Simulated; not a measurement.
# SiH₄ (singlet): PBE, r2SCAN, PBE0, B3LYP over a scan of the scale of all distances, cc-pVDZ, part 2 of 3

Gaussian basis; cc-pVDZ, all electrons in the functionals. The steps go on from the part before.

**16. r2SCAN, 2.012**

File in.yaml:

```yaml
crystal:
  periodic: [false, false, false]
  atoms:
    - {symbol: Si, position_ang: [0.000000, 0.000000, 0.000000]}
    - {symbol: H, position_ang: [1.721970, 1.727795, 1.723943]}
    - {symbol: H, position_ang: [-1.729416, -1.719101, 1.725180]}
    - {symbol: H, position_ang: [-1.719717, 1.721336, -1.732632]}
    - {symbol: H, position_ang: [1.727164, -1.730029, -1.716491]}
basis:
  gaussian: {orbitals: cc-pVDZ}
magnetization: {spin_polarized: true, initial_magnetization: 0}
hamiltonian: {xc: {name: r2SCAN}}
output: {forces: true}
```

Started as:

```bash
dft run in.yaml --threads 1 --pin off --events-out ev --progress --plain --max-ram 2393MiB
```

What it wrote:

```text
Functional definition: r2SCAN
  name "r2SCAN"
  cite "Furness, Kaplan, Ning, Perdew & Sun, J. Phys. Chem. Lett. 11, 8208 (2020) doi:10.1021/acs.jpclett.0c02405"
  cite "Furness, Kaplan, Ning, Perdew & Sun, J. Phys. Chem. Lett. 11, 9248 (2020) doi:10.1021/acs.jpclett.0c03077"
  parent r2scan
  parameter k0 = 0.174
  parameter k1 = 0.065
  parameter a1 = 4.9479
  exchange = r2scan_x(k0 = k0, k1 = k1, a1 = a1)
  correlation = r2scan_c
470 factors; their error is unknown
mean field evaluation 1: about -7924.3250 eV, gradient 1.3e1 eV
mean field evaluation 2: about -7872.0114 eV, gradient 5.8e1 eV
mean field evaluation 4: about -7924.9584 eV, gradient 1.4e1 eV
mean field evaluation 8: about -7927.2042 eV, gradient 7.9e-2 eV
mean field evaluation 16: about -7927.1956 eV, gradient 1.5e-4 eV
mean field evaluation 32: about -7928.8265 eV, gradient 7.7e-5 eV
mean field evaluation 64: about -7928.9116 eV, gradient 1.2e-3 eV
mean field evaluation 96: about -7926.3716 eV, gradient 2.9e0 eV
mean field evaluation 128: about -7926.8585 eV, gradient 1.6e-1 eV
mean field evaluation 160: about -7928.3710 eV, gradient 2.0e-1 eV
mean field evaluation 192: about -7925.3431 eV, gradient 7.5e0 eV
mean field evaluation 224: about -7928.6083 eV, gradient 1.3e0 eV
mean field -7928.91163499 eV, -291.3821281766 hartree, gradient 3.0e-5 eV, S^2 2.258329; 19 other end points of the search recorded, 0 dependent functions left out
the calculation of the forces begins
reference -7928.91165057 eV, -291.3821287491 hartree; 9, 9 occupied and 29, 29 virtual orbitals, 470 factors
WARN: the results are in doubt because the forces break the atoms' symmetry
Total energy: -7928.91165057 eV, -291.3821287491 hartree
Atom 0 at     0.000000     0.000000     0.000000 Å, force     0.290058    -0.290331     0.292235 eV/Å
Atom 1 at     1.721970     1.727795     1.723943 Å, force    -0.419702    -0.383394    -0.420303 eV/Å
Atom 2 at    -1.729416    -1.719101     1.725180 Å, force     0.383789     0.419052    -0.420591 eV/Å
Atom 3 at    -1.719717     1.721336    -1.732632 Å, force     0.166767    -0.166924     0.168020 eV/Å
Atom 4 at     1.727164    -1.730029    -1.716491 Å, force    -0.420912     0.421597     0.380639 eV/Å
Dipole moment:    -0.155036     0.155182    -0.156201 e Å
In doubt: the forces break the atoms' symmetry
```

It took 11 s on 1 thread of Intel Xeon Platinum 8488C, shared host.

From the report: ⟨S²⟩ of the determinant 2.258 (pure singlet: 0.00). The determinant is far from a pure spin state, so its energy mixes those of several spin states (harmless only where they are near-degenerate, as at dissociation). Mind the lines of doubt at the end of the log.

From 1.000: +12.396 eV.

**17. r2SCAN, 2.431**

File in.yaml:

```yaml
crystal:
  periodic: [false, false, false]
  atoms:
    - {symbol: Si, position_ang: [0.000000, 0.000000, 0.000000]}
    - {symbol: H, position_ang: [2.080571, 2.087609, 2.082955]}
    - {symbol: H, position_ang: [-2.089568, -2.077105, 2.084450]}
    - {symbol: H, position_ang: [-2.077849, 2.079805, -2.093454]}
    - {symbol: H, position_ang: [2.086846, -2.090309, -2.073952]}
basis:
  gaussian: {orbitals: cc-pVDZ}
magnetization: {spin_polarized: true, initial_magnetization: 0}
hamiltonian: {xc: {name: r2SCAN}}
output: {forces: true}
```

Same command.

What it wrote:

```text
Functional definition: r2SCAN
  name "r2SCAN"
  cite "Furness, Kaplan, Ning, Perdew & Sun, J. Phys. Chem. Lett. 11, 8208 (2020) doi:10.1021/acs.jpclett.0c02405"
  cite "Furness, Kaplan, Ning, Perdew & Sun, J. Phys. Chem. Lett. 11, 9248 (2020) doi:10.1021/acs.jpclett.0c03077"
  parent r2scan
  parameter k0 = 0.174
  parameter k1 = 0.065
  parameter a1 = 4.9479
  exchange = r2scan_x(k0 = k0, k1 = k1, a1 = a1)
  correlation = r2scan_c
470 factors; their error is unknown
mean field evaluation 1: about -7917.9823 eV, gradient 1.4e1 eV
mean field evaluation 2: about -7841.8108 eV, gradient 6.0e1 eV
mean field evaluation 4: about -7858.7181 eV, gradient 5.6e1 eV
mean field evaluation 8: about -7924.4882 eV, gradient 2.5e-3 eV
mean field evaluation 16: about -7924.6896 eV, gradient 1.4e0 eV
mean field evaluation 32: about -7928.0332 eV, gradient 1.3e-5 eV
mean field evaluation 64: about -7928.0332 eV, gradient 3.7e-2 eV
mean field evaluation 96: about -7928.0313 eV, gradient 8.4e-1 eV
mean field evaluation 128: about -7920.1448 eV, gradient 1.3e1 eV
mean field evaluation 160: about -7927.7824 eV, gradient 6.7e-1 eV
mean field evaluation 192: about -7927.6564 eV, gradient 5.4e-3 eV
mean field evaluation 224: about -7927.3226 eV, gradient 5.3e-1 eV
mean field evaluation 256: about -7928.0332 eV, gradient 2.7e-6 eV
mean field evaluation 288: about -7927.7094 eV, gradient 2.9e0 eV
mean field evaluation 320: about -7927.9808 eV, gradient 4.6e-1 eV
mean field -7928.03315985 eV, -291.3498448107 hartree, gradient 2.9e-6 eV, S^2 2.758410; 22 other end points of the search recorded, 0 dependent functions left out
the calculation of the forces begins
reference -7928.03317781 eV, -291.3498454706 hartree; 9, 9 occupied and 29, 29 virtual orbitals, 470 factors
WARN: the results are in doubt because the forces break the atoms' symmetry
Total energy: -7928.03317781 eV, -291.3498454706 hartree
Atom 0 at     0.000000     0.000000     0.000000 Å, force    -0.116546    -0.116940    -0.116679 eV/Å
Atom 1 at     2.080571     2.087609     2.082955 Å, force    -0.040666    -0.040804    -0.040713 eV/Å
Atom 2 at    -2.089568    -2.077105     2.084450 Å, force     0.139695     0.138947    -0.121286 eV/Å
Atom 3 at    -2.077849     2.079805    -2.093454 Å, force     0.138962    -0.120975     0.139948 eV/Å
Atom 4 at     2.086846    -2.090309    -2.073952 Å, force    -0.121446     0.139772     0.138729 eV/Å
Dipole moment:     0.092798     0.093112     0.092904 e Å
In doubt: the forces break the atoms' symmetry
```

It took 14 s on 1 thread of Intel Xeon Platinum 8488C, shared host.

From the report: ⟨S²⟩ of the determinant 2.758 (pure singlet: 0.00). The determinant is far from a pure spin state, so its energy mixes those of several spin states (harmless only where they are near-degenerate, as at dissociation). The program marks this result as in doubt; its last lines say why.

From 1.000: +13.274 eV.

**18. PBE0, 0.866**

File in.yaml:

```yaml
crystal:
  periodic: [false, false, false]
  atoms:
    - {symbol: Si, position_ang: [0.000000, 0.000000, 0.000000]}
    - {symbol: H, position_ang: [0.741166, 0.743673, 0.742015]}
    - {symbol: H, position_ang: [-0.744371, -0.739931, 0.742548]}
    - {symbol: H, position_ang: [-0.740196, 0.740893, -0.745755]}
    - {symbol: H, position_ang: [0.743401, -0.744635, -0.738808]}
basis:
  gaussian: {orbitals: cc-pVDZ}
hamiltonian: {xc: {name: PBE0}}
output: {orbitals: {seedname: orbitals}}
```

The command is unchanged.

What it wrote, shortened:

```text
Functional definition: PBE0
  name "PBE0"
  cite "Adamo & Barone, J. Chem. Phys. 110, 6158 (1999) doi:10.1063/1.478522"
  cite "Perdew, Burke & Ernzerhof, Phys. Rev. Lett. 77, 3865 (1996) doi:10.1103/PhysRevLett.77.3865"
  parent pbe
[...]
353 factors; integrals over basis functions are off by at most 7.2e-4 eV
[...]
mean field -7936.48442790 eV, -291.6604231829 hartree, gradient 7.0e-5 eV, S^2 0.000000; 0 other end points of the search recorded, 0 dependent functions left out
reference -7936.48444889 eV, -291.6604239545 hartree; 9, 9 occupied and 29, 29 virtual orbitals, 353 factors
Total energy: -7936.48444889 eV, -291.6604239545 hartree
```

Wall time 0.27 s (1 thread of Intel Xeon Platinum 8488C, shared host).

**19. PBE0, 1.000**

File in.yaml:

```yaml
crystal:
  periodic: [false, false, false]
  atoms:
    - {symbol: Si, position_ang: [0.000000, 0.000000, 0.000000]}
    - {symbol: H, position_ang: [0.855850, 0.858745, 0.856831]}
    - {symbol: H, position_ang: [-0.859551, -0.854424, 0.857445]}
    - {symbol: H, position_ang: [-0.854730, 0.855535, -0.861149]}
    - {symbol: H, position_ang: [0.858431, -0.859856, -0.853127]}
basis:
  gaussian: {orbitals: cc-pVDZ}
hamiltonian: {xc: {name: PBE0}}
output: {orbitals: {seedname: orbitals}}
```

Same command.

What it wrote, shortened:

```text
Functional definition: PBE0
  name "PBE0"
  cite "Adamo & Barone, J. Chem. Phys. 110, 6158 (1999) doi:10.1063/1.478522"
  cite "Perdew, Burke & Ernzerhof, Phys. Rev. Lett. 77, 3865 (1996) doi:10.1103/PhysRevLett.77.3865"
  parent pbe
[...]
353 factors; integrals over basis functions are off by at most 1.0e-3 eV
[...]
mean field -7938.69141266 eV, -291.7415283770 hartree, gradient 7.9e-5 eV, S^2 0.000000; 0 other end points of the search recorded, 0 dependent functions left out
reference -7938.69143351 eV, -291.7415291431 hartree; 9, 9 occupied and 29, 29 virtual orbitals, 353 factors
Total energy: -7938.69143351 eV, -291.7415291431 hartree
```

Run time: 0.27 s. Hardware: 1 thread of Intel Xeon Platinum 8488C, shared host.

**20. PBE0, 1.102**

File in.yaml:

```yaml
crystal:
  periodic: [false, false, false]
  atoms:
    - {symbol: Si, position_ang: [0.000000, 0.000000, 0.000000]}
    - {symbol: H, position_ang: [0.943147, 0.946337, 0.944227]}
    - {symbol: H, position_ang: [-0.947225, -0.941575, 0.944905]}
    - {symbol: H, position_ang: [-0.941913, 0.942799, -0.948986]}
    - {symbol: H, position_ang: [0.945991, -0.947561, -0.940146]}
basis:
  gaussian: {orbitals: cc-pVDZ}
hamiltonian: {xc: {name: PBE0}}
output: {orbitals: {seedname: orbitals}}
```

Same command.

What it wrote, shortened:

```text
Functional definition: PBE0
  name "PBE0"
  cite "Adamo & Barone, J. Chem. Phys. 110, 6158 (1999) doi:10.1063/1.478522"
  cite "Perdew, Burke & Ernzerhof, Phys. Rev. Lett. 77, 3865 (1996) doi:10.1103/PhysRevLett.77.3865"
  parent pbe
[...]
361 factors; integrals over basis functions are off by at most 6.5e-4 eV
[...]
mean field -7938.11566502 eV, -291.7203700414 hartree, gradient 6.4e-5 eV, S^2 0.000000; 0 other end points of the search recorded, 0 dependent functions left out
reference -7938.11568639 eV, -291.7203708268 hartree; 9, 9 occupied and 29, 29 virtual orbitals, 361 factors
Total energy: -7938.11568639 eV, -291.7203708268 hartree
```

It took 0.3 s on 1 thread of Intel Xeon Platinum 8488C, shared host.

From 1.000: +0.576 eV.

**21. PBE0, 1.288**

File in.yaml:

```yaml
crystal:
  periodic: [false, false, false]
  atoms:
    - {symbol: Si, position_ang: [0.000000, 0.000000, 0.000000]}
    - {symbol: H, position_ang: [1.102335, 1.106064, 1.103598]}
    - {symbol: H, position_ang: [-1.107102, -1.100498, 1.104390]}
    - {symbol: H, position_ang: [-1.100893, 1.101929, -1.109160]}
    - {symbol: H, position_ang: [1.105659, -1.107494, -1.098827]}
basis:
  gaussian: {orbitals: cc-pVDZ}
hamiltonian: {xc: {name: PBE0}}
output: {orbitals: {seedname: orbitals}}
```

Same command.

What it wrote, shortened:

```text
Functional definition: PBE0
  name "PBE0"
  cite "Adamo & Barone, J. Chem. Phys. 110, 6158 (1999) doi:10.1063/1.478522"
  cite "Perdew, Burke & Ernzerhof, Phys. Rev. Lett. 77, 3865 (1996) doi:10.1103/PhysRevLett.77.3865"
  parent pbe
[...]
361 factors; integrals over basis functions are off by at most 8.4e-4 eV
[...]
mean field -7935.06215118 eV, -291.6081554774 hartree, gradient 1.2e-5 eV, S^2 0.000000; 0 other end points of the search recorded, 0 dependent functions left out
reference -7935.06217446 eV, -291.6081563331 hartree; 9, 9 occupied and 29, 29 virtual orbitals, 361 factors
Total energy: -7935.06217446 eV, -291.6081563331 hartree
```

Run time: 0.27 s. Hardware: 1 thread of Intel Xeon Platinum 8488C, shared host.

From 1.000: +3.629 eV.

**22. PBE0, 1.475**

File in.yaml:

```yaml
crystal:
  periodic: [false, false, false]
  atoms:
    - {symbol: Si, position_ang: [0.000000, 0.000000, 0.000000]}
    - {symbol: H, position_ang: [1.262379, 1.266649, 1.263825]}
    - {symbol: H, position_ang: [-1.267838, -1.260276, 1.264732]}
    - {symbol: H, position_ang: [-1.260727, 1.261914, -1.270195]}
    - {symbol: H, position_ang: [1.266186, -1.268287, -1.258362]}
basis:
  gaussian: {orbitals: cc-pVDZ}
magnetization: {spin_polarized: true, initial_magnetization: 0}
hamiltonian: {xc: {name: PBE0}}
output: {orbitals: {seedname: orbitals}}
```

Same command.

What it wrote, shortened:

```text
Functional definition: PBE0
  name "PBE0"
  cite "Adamo & Barone, J. Chem. Phys. 110, 6158 (1999) doi:10.1063/1.478522"
  cite "Perdew, Burke & Ernzerhof, Phys. Rev. Lett. 77, 3865 (1996) doi:10.1103/PhysRevLett.77.3865"
  parent pbe
[...]
353 factors; integrals over basis functions are off by at most 1.4e-3 eV
[...]
mean field -7931.43379930 eV, -291.4748160053 hartree, gradient 3.6e-5 eV, S^2 0.000000; 2 other end points of the search recorded, 0 dependent functions left out
reference -7931.43382606 eV, -291.4748169888 hartree; 9, 9 occupied and 29, 29 virtual orbitals, 353 factors
Total energy: -7931.43382606 eV, -291.4748169888 hartree
```

Run time: 1.2 s. Hardware: 1 thread of Intel Xeon Platinum 8488C, shared host.

From the report: ⟨S²⟩ of the determinant 0.000 (pure singlet: 0.00).

From 1.000: +7.258 eV.

**23. PBE0, 1.743**

File in.yaml:

```yaml
crystal:
  periodic: [false, false, false]
  atoms:
    - {symbol: Si, position_ang: [0.000000, 0.000000, 0.000000]}
    - {symbol: H, position_ang: [1.491747, 1.496793, 1.493456]}
    - {symbol: H, position_ang: [-1.498197, -1.489261, 1.494527]}
    - {symbol: H, position_ang: [-1.489795, 1.491197, -1.500983]}
    - {symbol: H, position_ang: [1.496246, -1.498728, -1.487000]}
basis:
  gaussian: {orbitals: cc-pVDZ}
magnetization: {spin_polarized: true, initial_magnetization: 0}
hamiltonian: {xc: {name: PBE0}}
output: {orbitals: {seedname: orbitals}}
```

Same command.

What it wrote, shortened:

```text
Functional definition: PBE0
  name "PBE0"
  cite "Adamo & Barone, J. Chem. Phys. 110, 6158 (1999) doi:10.1063/1.478522"
  cite "Perdew, Burke & Ernzerhof, Phys. Rev. Lett. 77, 3865 (1996) doi:10.1103/PhysRevLett.77.3865"
  parent pbe
[...]
361 factors; integrals over basis functions are off by at most 9.5e-4 eV
[...]
mean field -7927.51439356 eV, -291.3307805010 hartree, gradient 7.6e-6 eV, S^2 1.328328; 11 other end points of the search recorded, 0 dependent functions left out
reference -7927.51442766 eV, -291.3307817542 hartree; 9, 9 occupied and 29, 29 virtual orbitals, 361 factors
Total energy: -7927.51442766 eV, -291.3307817542 hartree
```

Wall time 4.2 s (1 thread of Intel Xeon Platinum 8488C, shared host).

From the report: ⟨S²⟩ of the determinant 1.328 (pure singlet: 0.00). The determinant is far from a pure spin state, so its energy mixes those of several spin states (harmless only where they are near-degenerate, as at dissociation).

From 1.000: +11.177 eV.

**24. PBE0, 2.012**

File in.yaml:

```yaml
crystal:
  periodic: [false, false, false]
  atoms:
    - {symbol: Si, position_ang: [0.000000, 0.000000, 0.000000]}
    - {symbol: H, position_ang: [1.721970, 1.727795, 1.723943]}
    - {symbol: H, position_ang: [-1.729416, -1.719101, 1.725180]}
    - {symbol: H, position_ang: [-1.719717, 1.721336, -1.732632]}
    - {symbol: H, position_ang: [1.727164, -1.730029, -1.716491]}
basis:
  gaussian: {orbitals: cc-pVDZ}
magnetization: {spin_polarized: true, initial_magnetization: 0}
hamiltonian: {xc: {name: PBE0}}
output: {forces: true, orbitals: {seedname: orbitals}}
```

Launched as before.

What it wrote, shortened:

```text
Functional definition: PBE0
  name "PBE0"
  cite "Adamo & Barone, J. Chem. Phys. 110, 6158 (1999) doi:10.1063/1.478522"
  cite "Perdew, Burke & Ernzerhof, Phys. Rev. Lett. 77, 3865 (1996) doi:10.1103/PhysRevLett.77.3865"
  parent pbe
[...]
361 factors; integrals over basis functions are off by at most 2.5e-4 eV
[...]
mean field -7926.08477818 eV, -291.2782431048 hartree, gradient 7.0e-6 eV, S^2 2.387939; 12 other end points of the search recorded, 0 dependent functions left out
[...]
WARN: the results are in doubt because the forces break the atoms' symmetry
[...]
Atom 1 at     1.721970     1.727795     1.723943 Å, force    -0.362924    -0.363965    -0.323563 eV/Å
Atom 2 at    -1.729416    -1.719101     1.725180 Å, force     0.109148     0.108497    -0.108880 eV/Å
Atom 3 at    -1.719717     1.721336    -1.732632 Å, force     0.322672    -0.362678     0.364998 eV/Å
Atom 4 at     1.727164    -1.730029    -1.716491 Å, force    -0.363957     0.324845     0.361783 eV/Å
Dipole moment:    -0.132584    -0.131793     0.132259 e Å
In doubt: the forces break the atoms' symmetry
```

Run time: 4.7 s. Hardware: 1 thread of Intel Xeon Platinum 8488C, shared host.

From the report: ⟨S²⟩ of the determinant 2.388 (pure singlet: 0.00). The determinant is far from a pure spin state, so its energy mixes those of several spin states (harmless only where they are near-degenerate, as at dissociation). The program marks this result as in doubt; its last lines say why.

From 1.000: +12.607 eV.

**25. PBE0, 2.431**

File in.yaml:

```yaml
crystal:
  periodic: [false, false, false]
  atoms:
    - {symbol: Si, position_ang: [0.000000, 0.000000, 0.000000]}
    - {symbol: H, position_ang: [2.080571, 2.087609, 2.082955]}
    - {symbol: H, position_ang: [-2.089568, -2.077105, 2.084450]}
    - {symbol: H, position_ang: [-2.077849, 2.079805, -2.093454]}
    - {symbol: H, position_ang: [2.086846, -2.090309, -2.073952]}
basis:
  gaussian: {orbitals: cc-pVDZ}
magnetization: {spin_polarized: true, initial_magnetization: 0}
hamiltonian: {xc: {name: PBE0}}
output: {forces: true, orbitals: {seedname: orbitals}}
```

Launched as before.

What it wrote, shortened:

```text
Functional definition: PBE0
  name "PBE0"
  cite "Adamo & Barone, J. Chem. Phys. 110, 6158 (1999) doi:10.1063/1.478522"
  cite "Perdew, Burke & Ernzerhof, Phys. Rev. Lett. 77, 3865 (1996) doi:10.1103/PhysRevLett.77.3865"
  parent pbe
[...]
365 factors; integrals over basis functions are off by at most 2.2e-4 eV
[...]
mean field -7925.45132216 eV, -291.2549640253 hartree, gradient 2.7e-6 eV, S^2 2.885827; 20 other end points of the search recorded, 0 dependent functions left out
[...]
WARN: the results are in doubt because the forces break the atoms' symmetry
[...]
Atom 1 at     2.080571     2.087609     2.082955 Å, force    -0.076087    -0.076300    -0.066692 eV/Å
Atom 2 at    -2.089568    -2.077105     2.084450 Å, force     0.023763     0.023621    -0.023705 eV/Å
Atom 3 at    -2.077849     2.079805    -2.093454 Å, force     0.066505    -0.076032     0.076517 eV/Å
Atom 4 at     2.086846    -2.090309    -2.073952 Å, force    -0.076302     0.066961     0.075848 eV/Å
Dipole moment:    -0.035715    -0.035502     0.035628 e Å
In doubt: the forces break the atoms' symmetry
```

It took 9 s on 1 thread of Intel Xeon Platinum 8488C, shared host.

From the report: ⟨S²⟩ of the determinant 2.886 (pure singlet: 0.00). The determinant is far from a pure spin state, so its energy mixes those of several spin states (harmless only where they are near-degenerate, as at dissociation). Mind the lines of doubt at the end of the log.

From 1.000: +13.240 eV.

**26. B3LYP, 0.866**

File in.yaml:

```yaml
crystal:
  periodic: [false, false, false]
  atoms:
    - {symbol: Si, position_ang: [0.000000, 0.000000, 0.000000]}
    - {symbol: H, position_ang: [0.741166, 0.743673, 0.742015]}
    - {symbol: H, position_ang: [-0.744371, -0.739931, 0.742548]}
    - {symbol: H, position_ang: [-0.740196, 0.740893, -0.745755]}
    - {symbol: H, position_ang: [0.743401, -0.744635, -0.738808]}
basis:
  gaussian: {orbitals: cc-pVDZ}
hamiltonian: {xc: {name: B3LYP}}
```

Launched as before.

What it wrote, shortened:

```text
Functional definition: B3LYP
  name "B3LYP"
  cite "Stephens, Devlin, Chabalowski & Frisch, J. Phys. Chem. 98, 11623 (1994) doi:10.1021/j100096a001"
  cite "Becke, Phys. Rev. A 38, 3098 (1988) doi:10.1103/PhysRevA.38.3098"
  cite "Lee, Yang & Parr, Phys. Rev. B 37, 785 (1988) doi:10.1103/PhysRevB.37.785"
  cite "Vosko, Wilk & Nusair, Can. J. Phys. 58, 1200 (1980) doi:10.1139/p80-159"
[...]
353 factors; integrals over basis functions are off by at most 7.2e-4 eV
[...]
mean field -7940.81069153 eV, -291.8194104390 hartree, gradient 1.1e-5 eV, S^2 0.000000; 0 other end points of the search recorded, 0 dependent functions left out
reference -7940.81088580 eV, -291.8194175782 hartree; 9, 9 occupied and 29, 29 virtual orbitals, 353 factors
Total energy: -7940.81088580 eV, -291.8194175782 hartree
```

It took 0.3 s on 1 thread of Intel Xeon Platinum 8488C, shared host.

**27. B3LYP, 1.000**

File in.yaml:

```yaml
crystal:
  periodic: [false, false, false]
  atoms:
    - {symbol: Si, position_ang: [0.000000, 0.000000, 0.000000]}
    - {symbol: H, position_ang: [0.855850, 0.858745, 0.856831]}
    - {symbol: H, position_ang: [-0.859551, -0.854424, 0.857445]}
    - {symbol: H, position_ang: [-0.854730, 0.855535, -0.861149]}
    - {symbol: H, position_ang: [0.858431, -0.859856, -0.853127]}
basis:
  gaussian: {orbitals: cc-pVDZ}
hamiltonian: {xc: {name: B3LYP}}
```

Launched as before.

What it wrote, shortened:

```text
Functional definition: B3LYP
  name "B3LYP"
  cite "Stephens, Devlin, Chabalowski & Frisch, J. Phys. Chem. 98, 11623 (1994) doi:10.1021/j100096a001"
  cite "Becke, Phys. Rev. A 38, 3098 (1988) doi:10.1103/PhysRevA.38.3098"
  cite "Lee, Yang & Parr, Phys. Rev. B 37, 785 (1988) doi:10.1103/PhysRevB.37.785"
  cite "Vosko, Wilk & Nusair, Can. J. Phys. 58, 1200 (1980) doi:10.1139/p80-159"
[...]
353 factors; integrals over basis functions are off by at most 1.0e-3 eV
[...]
mean field -7942.94241370 eV, -291.8977497836 hartree, gradient 4.4e-5 eV, S^2 0.000000; 0 other end points of the search recorded, 0 dependent functions left out
reference -7942.94261019 eV, -291.8977570045 hartree; 9, 9 occupied and 29, 29 virtual orbitals, 353 factors
Total energy: -7942.94261019 eV, -291.8977570045 hartree
```

Run time: 0.27 s. Hardware: 1 thread of Intel Xeon Platinum 8488C, shared host.

(Continued in part 3 of 3.)
